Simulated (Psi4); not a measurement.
# H2S (hydrogen sulfide) at B3LYP/aug-cc-pVTZ

Aim: the energy change on altering one bond length of H2S (hydrogen sulfide) at B3LYP/aug-cc-pVTZ, from 2 runs. 

Program for the calculation: Psi4 1.11.

**Experimental background.**

NIST CCCBDB quotes, for the gas: dipole moment 0.97 D.

The runs below are set against these values where they give the same quantity.

## Step 1: The molecule

The species is H2S (3 atoms), meant as a singlet with charge 0. As SMILES, `S`. The shape is that of a PBE0-D4/def2-TZVP optimisation.

Bond lengths: S1–H2 1.341 Å, S1–H3 1.341 Å. Angles: H2–S1–H3 92.3°.

## Step 2: A single-point energy at B3LYP/aug-cc-pVTZ

Input file calc.in:

```
memory 1.6 GB

molecule m {
  0 1
  S
  H 1 r2
  H 1 r3 2 a3

  r2 = 1.341186
  r3 = 1.341266
  a3 = 92.29514
  symmetry c1
  no_reorient
  no_com
}

set puream true
set e_convergence 1e-09
set d_convergence 1e-08
set scf_type pk
set dft_radial_points 99
set dft_spherical_points 590

energy_value, wavefunction = energy("b3lyp/aug-cc-pVTZ", return_wfn=True)
oeprop(wavefunction, "MULLIKEN_CHARGES", "LOWDIN_CHARGES", "WIBERG_LOWDIN_INDICES", title="B3LYP")
print_variables()
```

Started as:

```console
$ psi4 -i calc.in -o calc.out -n 1
```

calc.out:

```text
[...]
  Running in c1 symmetry.
[...]
  Nuclear repulsion =   12.899079526701611
[...]
  Multiplicity = 1
[...]
  Nalpha       = 9
  Nbeta        = 9
[...]
    Number of basis functions: 96
[...]
   @RKS iter   1:  -399.37494505109800   -1.43337e-01   3.69099e-03 ADIIS/DIIS
[...]
   @RKS iter   8:  -399.43224858054043   -3.29692e-12   3.29349e-09 DIIS
[...]
    Orbital Energies [Eh]
    ---------------------
    Doubly Occupied:
       1A    -88.900390     2A     -7.953049     3A     -5.917259
       4A     -5.914239     5A     -5.908266     6A     -0.748644
       7A     -0.449926     8A     -0.373784     9A     -0.269241
[...]
  @RKS Final Energy:  -399.43224858054043
   => Energetics <=
    Nuclear Repulsion Energy =             12.8990795267016107
    One-Electron Energy =                -576.6622312666461312
    Two-Electron Energy =                 185.6012392374432523
    DFT Exchange-Correlation Energy =     -21.2703360780391506
    Empirical Dispersion Energy =           0.0000000000000000
    VV10 Nonlocal Energy =                  0.0000000000000000
    Total Energy =                       -399.4322485805404312
[...]
 Multipole Moments:
 ------------------------------------------------------------------------------------
     Multipole            Electronic (a.u.)      Nuclear  (a.u.)        Total (a.u.)
 ------------------------------------------------------------------------------------
 L = 1.  Multiply by 2.5417464519 to convert [e a0] to [Debye]
 Dipole X            :          0.8999708           -1.1808282           -0.2808574
 Dipole Y            :          0.8645532           -1.1343791           -0.2698259
 Dipole Z            :         -0.0000000            0.0000000           -0.0000000
 Magnitude           :                                                    0.3894700
[...]
  Mulliken Charges: (a.u.)
   Center  Symbol    Alpha    Beta     Spin     Total
       1     S     8.11769  8.11769  0.00000 -0.23538
       2     H     0.44114  0.44114  0.00000  0.11771
       3     H     0.44116  0.44116  0.00000  0.11767
   Total alpha =  9.00000, Total beta =  9.00000, Total charge =  0.00000
  Lowdin Charges: (a.u.)
   Center  Symbol    Alpha    Beta     Spin     Total
       1     S     7.34951  7.34951  0.00000  1.30098
       2     H     0.82528  0.82528  0.00000 -0.65056
       3     H     0.82521  0.82521  0.00000 -0.65042
[...]
```

Wall time 7.8 s (1 thread of Intel Xeon 6975P-C (Granite Rapids), shared host); peak memory 1 GiB.

## Step 3: The distorted shape at the same level

Input file input.json:

```json
{
 "schema_name": "qcschema_input",
 "schema_version": 1,
 "molecule": {
  "schema_name": "qcschema_molecule",
  "schema_version": 2,
  "symbols": ["S", "H", "H"],
  "geometry": [1.55360432, -0.28282586, 0.82947261, 0.80224921, 2.13281104, 0.67545993, -1.12136348, -1.3551226, -0.76779572],
  "molecular_charge": 0,
  "molecular_multiplicity": 1,
  "fix_symmetry": "c1",
  "fix_com": true,
  "fix_orientation": true
 },
 "driver": "energy",
 "model": {
  "method": "b3lyp",
  "basis": "aug-cc-pVTZ"
 },
 "keywords": {
  "puream": true,
  "e_convergence": 1e-09,
  "d_convergence": 1e-08,
  "scf_type": "pk",
  "dft_radial_points": 99,
  "dft_spherical_points": 590,
  "scf_properties": ["MAYER_INDICES", "WIBERG_LOWDIN_INDICES", "DIPOLE"]
 }
}
```

Started as:

```console
$ psi4 --qcschema input.json -n 1 --memory 1600MB
```

stdout:

```text
[...]
  Running in c1 symmetry.
[...]
  Nuclear repulsion =   11.404936199742313
[...]
  Multiplicity = 1
[...]
  Nalpha       = 9
  Nbeta        = 9
[...]
    Number of basis functions: 96
[...]
   @RKS iter   1:  -399.32123367302563   -2.17960e-01   3.81199e-03 DIIS/ADIIS
[...]
   @RKS iter  10:  -399.39141900178959   -1.47793e-12   6.06295e-10 DIIS
[...]
    Orbital Energies [Eh]
    ---------------------
    Doubly Occupied:
       1A    -88.919765     2A     -7.966910     3A     -5.931932
       4A     -5.928747     5A     -5.921650     6A     -0.724626
       7A     -0.418177     8A     -0.359564     9A     -0.268039
[...]
  @RKS Final Energy:  -399.39141900178959
   => Energetics <=
    Nuclear Repulsion Energy =             11.4049361997423127
    One-Electron Energy =                -573.6350380973888150
    Two-Electron Energy =                 184.0334964409818781
    DFT Exchange-Correlation Energy =     -21.1948135451249691
    Empirical Dispersion Energy =           0.0000000000000000
    VV10 Nonlocal Energy =                  0.0000000000000000
    Total Energy =                       -399.3914190017895862
[...]
 Multipole Moments:
 ------------------------------------------------------------------------------------
     Multipole            Electronic (a.u.)      Nuclear  (a.u.)        Total (a.u.)
 ------------------------------------------------------------------------------------
 L = 1.  Multiply by 2.5417464519 to convert [e a0] to [Debye]
 Dipole X            :        -24.8316443           24.5385549           -0.2930895
 Dipole Y            :          3.9315564           -3.7475253            0.1840311
 Dipole Z            :        -13.3215355           13.1792260           -0.1423095
 Magnitude           :                                                    0.3741936
[...]
```

The result, in JSON:

```text
{
 "driver": "energy",
 "model": {
  "method": "b3lyp",
  "basis": "aug-cc-pVTZ"
 },
 "success": true,
 "return_result": -399.3914190017896,
 "properties": {
  "calcinfo_nbasis": 96,
  "calcinfo_nmo": 96,
  "calcinfo_nalpha": 9,
  "calcinfo_nbeta": 9,
  "calcinfo_natom": 3,
  "nuclear_repulsion_energy": 11.404936199742313,
  "return_energy": -399.3914190017896,
  "scf_one_electron_energy": -573.6350380973888,
  "scf_two_electron_energy": 184.03349644098188,
  "scf_xc_energy": -21.19481354512497,
  "scf_dipole_moment": [-0.2930894878596, 0.18403105561255195, -0.14230948493849205],
  "scf_total_energy": -399.3914190017896,
  "scf_iterations": 10
 }
}
```

Wall time 8.7 s (1 thread of Intel Xeon 6975P-C (Granite Rapids), shared host); peak memory 1 GiB.

## Step 4: Outcome

At B3LYP/aug-cc-pVTZ:

| quantity | value |
| --- | --- |
| first shape: total energy | -399.43225 Eh |
| first shape: dipole moment | 0.99 D |
| first shape: HOMO energy | -7.33 eV |
| first shape: LUMO energy | -0.60 eV |
| first shape: HOMO–LUMO gap | 6.73 eV |
| distorted shape: total energy | -399.39142 Eh |
| distorted shape: dipole moment | 0.95 D |
| distorted shape: HOMO energy | -7.29 eV |
| distorted shape: LUMO energy | -2.17 eV |
| distorted shape: HOMO–LUMO gap | 5.13 eV |
| energy change with the S1–H3 bond stretched from 1.341 to 1.744 Å | 1.111 eV |

What this shows: With the S1–H3 bond stretched from 1.341 to 1.744 Å the energy rises by 1.11 eV (26 kcal/mol). The first shape isn't relaxed at this level, so the change isn't measured from a minimum. The measured dipole moment is 0.97 D (NIST CCCBDB); the computed value is 0.02 D (2.1 %) too high.
